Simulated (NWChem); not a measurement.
**B3LYP/LANL2DZ run of C2H5N (N-methylmethanimine)**

Aim: a structure relaxation of C2H5N (N-methylmethanimine). 

Program for the calculation: NWChem 7.3.0.

2 further runs of the same task are left out: 1 that didn't finish, 1 set aside as unsound or not needed.

**1. The structure to begin with**

C2H5N has 8 atoms, charge 0, and is taken as a singlet. SMILES: `C=NC`. The coordinates come from a PBE0-D4/def2-TZVP relaxation. The run starts from this shape.

Bond lengths: C1–N2 1.257 Å, N2–C3 1.439 Å, C1–H4 1.100 Å, C1–H5 1.090 Å, C3–H6 1.100 Å, C3–H7 1.093 Å, C3–H8 1.093 Å. Angles: C1–N2–C3 117.9°, N2–C1–H4 123.2°, N2–C1–H5 119.4°, N2–C3–H6 113.7°, N2–C3–H7 109.0°, N2–C3–H8 109.1°, H4–C1–H5 117.3°, H6–C3–H7 109.1°, H6–C3–H8 109.1°, H7–C3–H8 106.7°.

**2. A geometry optimisation at B3LYP/LANL2DZ**

Contents of c2h5n.nw:

```
start c2h5n
title "C2H5N B3LYP"
memory stack 880 mb heap 220 mb global 1100 mb

geometry
  C     -0.710300     0.748600    -0.789300
  N      0.446000     0.313400    -0.558400
  C      0.623700    -0.564000     0.568100
  H     -1.585200     0.492200    -0.173900
  H     -0.872600     1.413800    -1.636900
  H     -0.302900    -0.759200     1.127700
  H      1.036200    -1.514100     0.218000
  H      1.365100    -0.130600     1.244700
end

basis spherical bse
  * library LANL2DZ
end

dft
  xc b3lyp
  grid fine
  convergence energy 1e-08
  maxiter 100
  mulliken
  noprint "final vectors analysis"
end

driver
  tight
  maxiter 40
end

task dft optimize
task dft frequencies
```

On the command line:

```bash
nwchem c2h5n.nw > c2h5n.out
```

Q: Predict the results. Wanted: total energy at the end; dipole moment; lowest harmonic wavenumber; highest harmonic wavenumber; zero-point energy.

Computed results:

At B3LYP/LANL2DZ:

| quantity | value |
| --- | --- |
| total energy at the end | -133.91554 Eh |
| dipole moment | 1.90 D |
| lowest harmonic wavenumber | 224 cm⁻¹ |
| highest harmonic wavenumber | 3184 cm⁻¹ |
| zero-point energy | 179.4 kJ/mol |

**Reading.** At the final geometry: Bond lengths: C1–N2 1.288 Å, N2–C3 1.473 Å, C1–H4 1.103 Å, C1–H5 1.091 Å, C3–H6 1.105 Å, C3–H7 1.097 Å, C3–H8 1.097 Å. Angles: C1–N2–C3 119.5°, N2–C1–H4 124.2°, N2–C1–H5 118.9°, N2–C3–H6 114.4°, N2–C3–H7 108.6°, N2–C3–H8 108.6°, H4–C1–H5 116.9°, H6–C3–H7 109.0°, H6–C3–H8 109.0°, H7–C3–H8 107.2°. All 18 modes are real, so the shape is a minimum at this level. The optimisation took 12 steps and changed the energy by -0.065 eV. Mulliken charges run from -0.60 on C3 to +0.23 on H7. Experiment gives 1.53 D for the dipole moment (NIST CCCBDB), so the computed value is 0.37 D (24 %) too high.

**Sources of the measured values.**

From NIST CCCBDB, for the gas: dipole moment 1.53 D.

The NWChem run behind this (8 atoms in its input) took 2 min of wall time on one thread of Intel Xeon Platinum 8488C (Sapphire Rapids). The host was shared with other jobs, which can slow a run.
